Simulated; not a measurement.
**Nb: computed property card**

Nb:
```
CELL_PARAMETERS angstrom
     -1.65446     1.65446     1.65446
      1.65446    -1.65446     1.65446
      1.65446     1.65446    -1.65446
ATOMIC_POSITIONS crystal
  Nb 0.00000 0.00000 0.00000
```

Space group Im-3m (No. 229), bcc (W type); conventional cell a = 3.3089 Å, b = 3.3089 Å, c = 3.3089 Å, α = 90.00°, β = 90.00°, γ = 90.00°.

Method: DFT-PBE with PAW potentials. Structure relaxed to zero pressure with the same functional. Other levels are named where they apply.

Cell and energy:

```
Quantity              Value
---------------  ----------
Volume per atom    18.11 Å³
Density          8.52 g/cm³
```

Electronic structure:

```
Item                                                                        Value
------------------------------------  -------------------------------------------
Electronic character                                            metallic (no gap)
Density of states at the Fermi level  1.5 states/eV per atom (mean over ±0.08 eV)
```

Mechanics:

```
Quantity                                                                       Value
--------------------------------------------  --------------------------------------
Bulk modulus (Birch–Murnaghan fit)                                         1680 kbar
Pressure derivative B′                                                           3.8
Elastic constants (relaxed ions, GPa)               C11 = 245, C12 = 133, C44 = 16.3
Mechanical stability                          stable (all eigenvalues of C positive)
Hill bulk and shear moduli                                          171 and 27.5 GPa
Young's modulus                                                             78.2 GPa
Poisson's ratio                                                                 0.42
Debye temperature from the elastic constants                                   231 K
```

Measured values beside these (the calculation is for a static lattice, so differences also hold thermal and zero-point effects unless the basis says static lattice):

| quantity | measured | PBE | basis and source |
|---|---|---|---|
| a (Å) | 3.294 | 3.309 | static lattice; 0 K; static lattice: zero-point anharmonic expansion removed; as given in Daniel Mejia-Rodriguez, S. B. Trickey, Physical review. B. (2018), arXiv:1807.09216 |
| B₀ (GPa) | 173 | 168 | static lattice; 0 K; 0 K value with the zero-point phonon effect removed; as given in Daniel Mejia-Rodriguez, S. B. Trickey, Physical review. B. (2018), arXiv:1807.09216 |
| C11 (GPa) | 253 | 245 | 0 K or low temperature; 4 K; as given in Rui Wang, Xiaoxiao Ma, Linfeng Zhang et al., Physical Review Materials (2022), arXiv:2209.12322 |
| C12 (GPa) | 133 | 133 | 0 K or low temperature; 4 K; as given in Rui Wang, Xiaoxiao Ma, Linfeng Zhang et al., Physical Review Materials (2022), arXiv:2209.12322 |
| C44 (GPa) | 30.8 | 16.3 | 0 K or low temperature; 4 K; as given in Rui Wang, Xiaoxiao Ma, Linfeng Zhang et al., Physical Review Materials (2022), arXiv:2209.12322 |

The cell was relaxed with PBE under the symmetry of its start. No spin polarisation was allowed. As this level gives no gap, shear constants depend on the k-mesh and smearing (Fermi–Dirac, 0.1 eV here). On the denser mesh and wider smearing of the elastic run this cell carries a stress of 0.4 GPa. Spin–orbit coupling is left out wherever it is not named.

Potentials: the later of the program's two PAW sets.
